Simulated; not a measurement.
# AlSiH (singlet): correlated methods under varied settings at distance Si1–Al2 = 7.135 Å

Aim: run AlSiH (singlet) at one geometry under a spread of methods and options, and see what each costs and gives.

Method: the settings change from run to run; program: unnamed code, Gaussian basis.

22 further runs of the same task are left out: 4 for a known fault of the program, 1 for a mislabelled method, 12 that didn't finish, 5 set aside as unsound or not needed.

## Step 1: What is computed

The geometry derives from a PBE0/def2-TZVP stationary point (not a proven minimum). One bond is set to the value named and the two fragments are kept rigid.

3 atoms, charge 0, spin multiplicity 1.

Atoms are counted from 1 here; the program's logs count them from 0.

Bond lengths: Si1–H3 1.545 Å.

## Step 2: NEVPT4(SD)(2,2)/def2-SVP

File in.yaml:

```yaml
crystal:
  periodic: [false, false, false]
  atoms:
    - {symbol: Si, position_ang: [0.000000, -0.579230, 2.467607]}
    - {symbol: Al, position_ang: [0.000000, -0.362564, -4.664103]}
    - {symbol: H, position_ang: [0.000000, 0.941793, 2.196496]}
basis:
  gaussian: {orbitals: def2-SVP}
correlation: {method: fic_nevpt4_sd, electrons: outside_noble_gas, active_space: {window: {electrons: 2, orbitals: 2}}}
```

Launch:

```
dft run in.yaml --threads 1 --pin off --events-out ev --progress --plain --max-ram 2393MiB
```

Standard output:

```text
Functional definition: HF
  name "HF"
  cite "Fock, Z. Phys. 61, 126 (1930) doi:10.1007/BF01340294"
  parent pbe
  exchange = exact_x
  correlation = 0
377 factors; integrals over basis functions are off by at most 1.3e-3 eV
mean field evaluation 1: about -14447.1270 eV, gradient 9.2e0 eV
mean field evaluation 2: about -14447.1271 eV, gradient 9.2e0 eV
mean field evaluation 4: about -14443.9515 eV, gradient 1.4e1 eV
mean field evaluation 8: about -14449.2366 eV, gradient 8.7e-2 eV
mean field evaluation 16: about -14449.3115 eV, gradient 7.4e-1 eV
mean field evaluation 32: about -14449.2291 eV, gradient 9.1e-2 eV
mean field evaluation 64: about -14449.1325 eV, gradient 4.7e0 eV
mean field evaluation 96: about -14449.4075 eV, gradient 1.1e-1 eV
mean field evaluation 128: about -14449.2119 eV, gradient 9.5e-1 eV
mean field -14449.40766002 eV, -531.0059373456 hartree, gradient 1.3e-6 eV, S^2 0.000000; 10 other end points of the search recorded, 0 dependent functions left out; unrestricted orbitals would lower it
reference -14449.40766002 eV, -531.0059373456 hartree; 14, 14 occupied and 27, 27 virtual orbitals, 377 factors
state -14452.43337313 eV, -531.1171302513 hartree
state -14452.43337313 eV, -531.1171302513 hartree; corrected -14456.14345982 eV, -531.2534734225 hartree
Total energy: -14456.14345982 eV, -531.2534734225 hartree
```

Run time: 1.5 s. Hardware: 1 thread of AMD EPYC 9R45, shared host.

From the report: 2 determinants; active occupations 1.00, 1.00.

## Step 3: CASSCF(6,4)/6-31G*

File in.yaml:

```yaml
crystal:
  periodic: [false, false, false]
  atoms:
    - {symbol: Si, position_ang: [0.000000, -0.579230, 2.467607]}
    - {symbol: Al, position_ang: [0.000000, -0.362564, -4.664103]}
    - {symbol: H, position_ang: [0.000000, 0.941793, 2.196496]}
basis:
  gaussian: {orbitals: "6-31G*", point_charges: [{charge: 1.00, position_ang: [3.390, -0.268, -0.049]}]}
correlation: {active_space: {window: {electrons: 6, orbitals: 4}}}
```

The command is unchanged.

Standard output:

```text
Functional definition: HF
  name "HF"
  cite "Fock, Z. Phys. 61, 126 (1930) doi:10.1007/BF01340294"
  parent pbe
  exchange = exact_x
  correlation = 0
362 factors; integrals over basis functions are off by at most 1.0e-3 eV
mean field evaluation 1: about -14452.7141 eV, gradient 9.1e0 eV
mean field evaluation 2: about -14452.7155 eV, gradient 9.1e0 eV
mean field evaluation 4: about -14453.1325 eV, gradient 5.7e0 eV
mean field evaluation 8: about -14454.0825 eV, gradient 2.0e0 eV
mean field evaluation 16: about -14454.1310 eV, gradient 1.0e-3 eV
mean field evaluation 32: about -14454.1289 eV, gradient 2.9e-1 eV
mean field evaluation 64: about -14454.1313 eV, gradient 1.2e-1 eV
mean field -14454.13100426 eV, -531.1795170448 hartree, gradient 2.0e-6 eV, S^2 0.000000; 8 other end points of the search recorded, 0 dependent functions left out
reference -14454.13100426 eV, -531.1795170448 hartree; 14, 14 occupied and 26, 26 virtual orbitals, 362 factors
state -14456.66427889 eV, -531.2726131702 hartree
Total energy: -14456.66427889 eV, -531.2726131702 hartree
```

Wall time 0.57 s (1 thread of AMD EPYC 9R45, shared host).

From the report: 16 determinants; active occupations 2.00, 2.00, 1.04, 0.96.

## Step 4: CASSCF(8,6)/6-31G*

File in.yaml:

```yaml
crystal:
  periodic: [false, false, false]
  atoms:
    - {symbol: Si, position_ang: [0.000000, -0.579230, 2.467607]}
    - {symbol: Al, position_ang: [0.000000, -0.362564, -4.664103]}
    - {symbol: H, position_ang: [0.000000, 0.941793, 2.196496]}
basis:
  gaussian: {orbitals: "6-31G*", fitting: {mean_field: def2-universal-jkfit}}
correlation: {active_space: {window: {electrons: 8, orbitals: 6}}}
accuracy: high
output: {forces: true}
```

Launched as before.

Standard output:

```text
Functional definition: HF
  name "HF"
  cite "Fock, Z. Phys. 61, 126 (1930) doi:10.1007/BF01340294"
  parent pbe
  exchange = exact_x
  correlation = 0
274 factors; integrals over basis functions are off by at most 9.7e-2 eV
mean field evaluation 1: about -14451.4381 eV, gradient 9.3e0 eV
mean field evaluation 2: about -14446.8883 eV, gradient 2.0e1 eV
mean field evaluation 4: about -14447.8099 eV, gradient 1.6e1 eV
mean field evaluation 8: about -14451.8818 eV, gradient 6.3e0 eV
mean field evaluation 16: about -14446.2977 eV, gradient 1.4e1 eV
mean field evaluation 32: about -14453.5001 eV, gradient 1.5e-1 eV
mean field evaluation 64: about -14453.2453 eV, gradient 2.7e-8 eV
mean field evaluation 96: about -14453.4879 eV, gradient 3.2e-1 eV
mean field evaluation 128: about -14446.2977 eV, gradient 1.4e1 eV
mean field evaluation 160: about -14446.7133 eV, gradient 8.6e0 eV
mean field -14453.50112039 eV, -531.1563692393 hartree, gradient 1.9e-8 eV, S^2 0.000000; 14 other end points of the search recorded, 0 dependent functions left out
reference -14453.50112039 eV, -531.1563692393 hartree; 14, 14 occupied and 26, 26 virtual orbitals, 274 factors
state -14456.81867094 eV, -531.2782869734 hartree
the calculation of the forces begins
Total energy: -14456.81867094 eV, -531.2782869734 hartree
Atom 0 at     0.000000    -0.579230     2.467607 Å, force    -0.000000    -0.033871    -0.000869 eV/Å
Atom 1 at     0.000000    -0.362564    -4.664103 Å, force    -0.000000    -0.000296     0.006496 eV/Å
Atom 2 at     0.000000     0.941793     2.196496 Å, force     0.000000     0.034167    -0.005627 eV/Å
Dipole moment:     0.000000     0.100808    -0.033858 e Å
```

It took 3.7 s on 1 thread of AMD EPYC 9R45, shared host.

From the report: 225 determinants; active occupations 2.00, 2.00, 1.97, 1.00, 1.00, 0.03.

## Step 5: CCSDT(Q) on RHF/def2-mTZVP

File in.yaml:

```yaml
crystal:
  periodic: [false, false, false]
  atoms:
    - {symbol: Si, position_ang: [0.000000, -0.579230, 2.467607]}
    - {symbol: Al, position_ang: [0.000000, -0.362564, -4.664103]}
    - {symbol: H, position_ang: [0.000000, 0.941793, 2.196496]}
basis:
  gaussian: {orbitals: def2-mTZVP, point_charges: [{charge: 1.00, position_ang: [4.142, 0.553, -0.932]}]}
magnetization: {spin_polarized: false}
correlation: {method: ccsdt_q, electrons: outside_noble_gas}
```

The command is unchanged.

Standard output:

```text
Functional definition: HF
  name "HF"
  cite "Fock, Z. Phys. 61, 126 (1930) doi:10.1007/BF01340294"
  parent pbe
  exchange = exact_x
  correlation = 0
647 factors; integrals over basis functions are off by at most 9.5e-8 eV
mean field evaluation 1: about -14452.6778 eV, gradient 9.5e0 eV
mean field evaluation 2: about -14452.6780 eV, gradient 9.5e0 eV
mean field evaluation 4: about -14453.9687 eV, gradient 4.9e0 eV
mean field evaluation 8: about -14454.5645 eV, gradient 1.9e0 eV
mean field evaluation 16: about -14454.6233 eV, gradient 2.9e-6 eV
mean field evaluation 32: about -14454.6178 eV, gradient 6.6e-1 eV
mean field evaluation 64: about -14454.5878 eV, gradient 2.9e-1 eV
mean field evaluation 96: about -14454.3936 eV, gradient 2.9e-3 eV
mean field evaluation 128: about -14454.3929 eV, gradient 1.3e-1 eV
mean field evaluation 160: about -14452.9448 eV, gradient 1.5e-1 eV
mean field evaluation 192: about -14450.3864 eV, gradient 2.9e-1 eV
mean field -14454.62334148 eV, -531.1976101038 hartree, gradient 7.5e-6 eV, S^2 0.000000; 12 other end points of the search recorded, 0 dependent functions left out; unrestricted orbitals would lower it
mean field evaluation 224: about -14455.2960 eV, gradient 7.2e0 eV
determinant -14454.62334148 eV, -531.1976101038 hartree, with singles and doubles -14459.60904529 eV, -531.3808313394 hartree
determinant -14454.39356843 eV, -531.1891661001 hartree, with singles and doubles -14459.49409627 eV, -531.3766070409 hartree
determinant -14453.26748089 eV, -531.1477831462 hartree, with no singles and doubles
determinant -14452.93887513 eV, -531.1357071072 hartree, with no singles and doubles
determinant -14454.62334148 eV, -531.1976101038 hartree, with singles and doubles -14460.21541344 eV, -531.4031149581 hartree
determinant -14454.39356843 eV, -531.1891661001 hartree, with singles and doubles -14460.20480009 eV, -531.4027249246 hartree
mean field evaluation 256: about -14454.2265 eV, gradient 4.5e0 eV
mean field evaluation 288: about -14454.9685 eV, gradient 1.1e0 eV
mean field evaluation 320: about -14454.4868 eV, gradient 1.9e0 eV
mean field evaluation 352: about -14457.4318 eV, gradient 2.7e0 eV
mean field evaluation 384: about -14457.5590 eV, gradient 2.5e-1 eV
mean field evaluation 416: about -14457.3715 eV, gradient 4.3e-2 eV
mean field evaluation 448: about -14456.8982 eV, gradient 5.7e0 eV
mean field evaluation 480: about -14457.2477 eV, gradient 4.2e-1 eV
mean field evaluation 512: about -14457.2529 eV, gradient 5.7e-2 eV
unrestricted determinant -14457.56060070 eV, -531.3055523892 hartree, S^2 1.0126
10 core orbitals not correlated: weight in the atoms' cores, before any rotation towards them, 1.000 or more for the frozen orbitals, at most 0.000 for the correlated occupied ones
reference -14454.62334148 eV, -531.1976101038 hartree; 4, 4 occupied and 33, 33 virtual orbitals, 647 factors
second order -4.26680369 eV of doubles, -0.00000000 eV of singles
cycle   1  -3.57162534 eV  change    -1.1e0 eV  update   1.7e-1
cycle   2  -4.21477407 eV  change   -6.4e-1 eV  update   1.4e-1
cycle   3  -4.64493800 eV  change   -4.3e-1 eV  update   1.2e-1
cycle   4  -4.95634755 eV  change   -3.1e-1 eV  update   1.1e-1
cycle   5  -5.19168891 eV  change   -2.4e-1 eV  update   9.3e-2
cycle   6  -5.37346538 eV  change   -1.8e-1 eV  update   7.8e-2
cycle   7  -5.51516165 eV  change   -1.4e-1 eV  update   6.4e-2
cycle   8  -5.62588115 eV  change   -1.1e-1 eV  update   5.2e-2
cycle   9  -6.05014181 eV  change   -4.2e-1 eV  update   4.2e-2
cycle  10  -5.95588182 eV  change    9.4e-2 eV  update   9.6e-3
cycle  11  -5.90653116 eV  change    4.9e-2 eV  update   1.1e-2
cycle  12  -5.88441342 eV  change    2.2e-2 eV  update   1.8e-2
cycle  13  -5.87463380 eV  change    9.8e-3 eV  update   2.1e-2
cycle  14  -5.89918058 eV  change   -2.5e-2 eV  update   2.3e-2
cycle  15  -5.84429359 eV  change    5.5e-2 eV  update   1.4e-2
cycle  16  -5.81719829 eV  change    2.7e-2 eV  update   2.8e-2
cycle  17  -5.81924243 eV  change   -2.0e-3 eV  update   3.5e-2
cycle  18  -5.84954080 eV  change   -3.0e-2 eV  update   3.5e-2
cycle  19  -5.98436012 eV  change   -1.3e-1 eV  update   2.8e-2
cycle  20  -6.00060343 eV  change   -1.6e-2 eV  update   2.1e-2
cycle  21  -6.00183694 eV  change   -1.2e-3 eV  update   1.8e-2
cycle  22  -6.00802736 eV  change   -6.2e-3 eV  update   1.6e-2
cycle  23  -6.00981466 eV  change   -1.8e-3 eV  update   1.7e-2
cycle  24  -6.01059445 eV  change   -7.8e-4 eV  update   2.3e-2
cycle  25  -6.01278767 eV  change   -2.2e-3 eV  update   2.5e-2
cycle  26  -6.02495011 eV  change   -1.2e-2 eV  update   2.3e-2
cycle  27  -6.01982928 eV  change    5.1e-3 eV  update   2.1e-2
cycle  28  -6.01760242 eV  change    2.2e-3 eV  update   3.2e-2
cycle  29  -6.01467083 eV  change    2.9e-3 eV  update   3.0e-2
cycle  30  -6.01454583 eV  change    1.2e-4 eV  update   3.1e-2
cycle  31  -6.01808296 eV  change   -3.5e-3 eV  update   3.0e-2
cycle  32  -6.03121946 eV  change   -1.3e-2 eV  update   2.3e-2
cycle  33  -6.03218331 eV  change   -9.6e-4 eV  update   3.0e-3
cycle  34  -6.03240466 eV  change   -2.2e-4 eV  update   1.5e-3
cycle  35  -6.03285493 eV  change   -4.5e-4 eV  update   1.4e-3
cycle  36  -6.03312290 eV  change   -2.7e-4 eV  update   1.3e-3
cycle  37  -6.03378226 eV  change   -6.6e-4 eV  update   1.2e-3
cycle  38  -6.03388945 eV  change   -1.1e-4 eV  update   1.2e-3
cycle  39  -6.03343469 eV  change    4.5e-4 eV  update   1.0e-3
cycle  40  -6.03363942 eV  change   -2.0e-4 eV  update   8.5e-4
cycle  41  -6.03410548 eV  change   -4.7e-4 eV  update   8.0e-4
cycle  42  -6.03464747 eV  change   -5.4e-4 eV  update   7.5e-4
cycle  43  -6.03532997 eV  change   -6.8e-4 eV  update   7.2e-4
cycle  44  -6.03590670 eV  change   -5.8e-4 eV  update   6.3e-4
cycle  45  -6.03623224 eV  change   -3.3e-4 eV  update   5.4e-4
cycle  46  -6.03692677 eV  change   -6.9e-4 eV  update   4.6e-4
cycle  47  -6.03726376 eV  change   -3.4e-4 eV  update   3.8e-4
cycle  48  -6.03717230 eV  change    9.1e-5 eV  update   2.9e-4
cycle  49  -6.03686886 eV  change    3.0e-4 eV  update   2.3e-4
cycle  50  -6.03668229 eV  change    1.9e-4 eV  update   1.7e-4
cycle  51  -6.03664484 eV  change    3.7e-5 eV  update   1.5e-4
cycle  52  -6.03669148 eV  change   -4.7e-5 eV  update   1.3e-4
cycle  53  -6.03677353 eV  change   -8.2e-5 eV  update   1.1e-4
cycle  54  -6.03681454 eV  change   -4.1e-5 eV  update   1.0e-4
cycle  55  -6.03678901 eV  change    2.6e-5 eV  update   9.1e-5
cycle  56  -6.03672005 eV  change    6.9e-5 eV  update   7.8e-5
cycle  57  -6.03667616 eV  change    4.4e-5 eV  update   6.3e-5
cycle  58  -6.03668077 eV  change   -4.6e-6 eV  update   5.5e-5
cycle  59  -6.03670260 eV  change   -2.2e-5 eV  update   4.7e-5
cycle  60  -6.03669986 eV  change    2.7e-6 eV  update   4.3e-5
cycle  61  -6.03667688 eV  change    2.3e-5 eV  update   3.9e-5
cycle  62  -6.03663738 eV  change    4.0e-5 eV  update   3.5e-5
cycle  63  -6.03660162 eV  change    3.6e-5 eV  update   2.5e-5
cycle  64  -6.03659546 eV  change    6.2e-6 eV  update   1.9e-5
cycle  65  -6.03659405 eV  change    1.4e-6 eV  update   1.4e-5
cycle  66  -6.03659313 eV  change    9.3e-7 eV  update   1.1e-5
cycle  67  -6.03658567 eV  change    7.5e-6 eV  update   8.6e-6
cycle  68  -6.03657827 eV  change    7.4e-6 eV  update   7.5e-6
cycle  69  -6.03657365 eV  change    4.6e-6 eV  update   7.0e-6
cycle  70  -6.03657103 eV  change    2.6e-6 eV  update   6.6e-6
cycle  71  -6.03657137 eV  change   -3.5e-7 eV  update   6.7e-6
cycle  72  -6.03657477 eV  change   -3.4e-6 eV  update   6.0e-6
cycle  73  -6.03657630 eV  change   -1.5e-6 eV  update   5.6e-6
cycle  74  -6.03657459 eV  change    1.7e-6 eV  update   4.1e-6
cycle  75  -6.03657087 eV  change    3.7e-6 eV  update   4.0e-6
cycle  76  -6.03656752 eV  change    3.3e-6 eV  update   3.0e-6
cycle  77  -6.03656554 eV  change    2.0e-6 eV  update   2.6e-6
cycle  78  -6.03656451 eV  change    1.0e-6 eV  update   2.3e-6
cycle  79  -6.03656239 eV  change    2.1e-6 eV  update   2.1e-6
cycle  80  -6.03655908 eV  change    3.3e-6 eV  update   2.0e-6
cycle  81  -6.03655680 eV  change    2.3e-6 eV  update   1.7e-6
cycle  82  -6.03655469 eV  change    2.1e-6 eV  update   1.7e-6
cycle  83  -6.03655456 eV  change    1.3e-7 eV  update   1.4e-6
cycle  84  -6.03655508 eV  change   -5.2e-7 eV  update   7.6e-7
cycle  85  -6.03655565 eV  change   -5.7e-7 eV  update   7.3e-7
cycle  86  -6.03655589 eV  change   -2.4e-7 eV  update   4.2e-7
cycle  87  -6.03655607 eV  change   -1.7e-7 eV  update   3.0e-7
perturbative correction -0.01988369 eV, -0.0007307123 hartree
WARN: these amplitudes may be one of several solutions (largest doubles amplitude 1.08, level shift 5.81 eV)
Total energy: -14460.67978124 eV, -531.4201801598 hartree
```

Wall time 18 s (1 thread of AMD EPYC 9R45, shared host); peak memory 0.28 GiB.

From the report: correlation -6.0564 eV; T1 0.155; largest double amplitude 1.08. The report flags that the cluster equations may have other roots.

## Step 6: CISD/STO-3G

File in.yaml:

```yaml
crystal:
  periodic: [false, false, false]
  atoms:
    - {symbol: Si, position_ang: [0.000000, -0.579230, 2.467607]}
    - {symbol: Al, position_ang: [0.000000, -0.362564, -4.664103]}
    - {symbol: H, position_ang: [0.000000, 0.941793, 2.196496]}
basis:
  gaussian: {orbitals: STO-3G}
hamiltonian: {pseudopotentials: {relativity: none}}
correlation: {active_space: {ras: {orbitals: [14, 0, 5], electrons: 28, max_holes: 2, max_particles: 2}, fixed_orbitals: true}}
accuracy: high
```

Same command.

Standard output:

```text
Functional definition: HF
  name "HF"
  cite "Fock, Z. Phys. 61, 126 (1930) doi:10.1007/BF01340294"
  parent pbe
  exchange = exact_x
  correlation = 0
270 factors; integrals over basis functions are off by at most 7.8e-9 eV
mean field evaluation 1: about -14277.6175 eV, gradient 8.0e0 eV
mean field evaluation 2: about -14277.6262 eV, gradient 8.0e0 eV
mean field evaluation 4: about -14277.6976 eV, gradient 5.5e0 eV
mean field evaluation 8: about -14277.7450 eV, gradient 4.1e0 eV
mean field evaluation 16: about -14279.2938 eV, gradient 1.4e-7 eV
mean field evaluation 32: about -14279.2938 eV, gradient 3.8e-2 eV
mean field evaluation 64: about -14279.2927 eV, gradient 7.0e-1 eV
mean field evaluation 96: about -14279.3329 eV, gradient 2.9e-2 eV
mean field -14279.33295347 eV, -524.7558071606 hartree, gradient 9.0e-9 eV, S^2 0.000000; 7 other end points of the search recorded, 0 dependent functions left out
reference -14279.33295347 eV, -524.7558071606 hartree; 14, 14 occupied and 5, 5 virtual orbitals, 270 factors
state -14284.34384657 eV, -524.9399540853 hartree
Total energy: -14284.34384657 eV, -524.9399540853 hartree
```

It took 0.33 s on 1 thread of AMD EPYC 9R45, shared host.

From the report: 3,405 determinants.

## Step 7: HF/cc-pVDZ

File in.yaml:

```yaml
crystal:
  periodic: [false, false, false]
  atoms:
    - {symbol: Si, position_ang: [0.000000, -0.579230, 2.467607]}
    - {symbol: Al, position_ang: [0.000000, -0.362564, -4.664103]}
    - {symbol: H, position_ang: [0.000000, 0.941793, 2.196496]}
basis:
  gaussian: {orbitals: cc-pVDZ}
magnetization: {spin_polarized: false}
hamiltonian: {xc: hf}
output: {forces: true, orbitals: {seedname: orbitals}}
```

Launched as before.

Standard output:

```text
Functional definition: HF
  name "HF"
  cite "Fock, Z. Phys. 61, 126 (1930) doi:10.1007/BF01340294"
  parent pbe
  exchange = exact_x
  correlation = 0
411 factors; integrals over basis functions are off by at most 1.3e-3 eV
mean field evaluation 1: about -14452.2631 eV, gradient 9.4e0 eV
mean field evaluation 2: about -14452.2641 eV, gradient 9.4e0 eV
mean field evaluation 4: about -14452.6301 eV, gradient 6.1e0 eV
mean field evaluation 8: about -14452.6341 eV, gradient 6.7e0 eV
mean field evaluation 16: about -14454.3726 eV, gradient 1.7e-5 eV
mean field evaluation 32: about -14452.6529 eV, gradient 1.7e0 eV
mean field evaluation 64: about -14453.7154 eV, gradient 7.2e0 eV
mean field evaluation 96: about -14453.7011 eV, gradient 6.8e0 eV
mean field -14454.37264309 eV, -531.1883971080 hartree, gradient 4.8e-6 eV, S^2 0.000000; 2 other end points of the search recorded, 0 dependent functions left out
the calculation of the forces begins
reference -14454.37264309 eV, -531.1883971080 hartree; 14, 14 occupied and 27, 27 virtual orbitals, 411 factors
Total energy: -14454.37264309 eV, -531.1883971080 hartree
Atom 0 at     0.000000    -0.579230     2.467607 Å, force     0.000000     0.201574    -0.387792 eV/Å
Atom 1 at     0.000000    -0.362564    -4.664103 Å, force     0.000000    -0.015762     0.327406 eV/Å
Atom 2 at     0.000000     0.941793     2.196496 Å, force    -0.000000    -0.185812     0.060386 eV/Å
Dipole moment:     0.000000     0.082893    -1.563308 e Å
```

Wall time 0.36 s (1 thread of AMD EPYC 9R45, shared host).

[end of part 1 of 2]
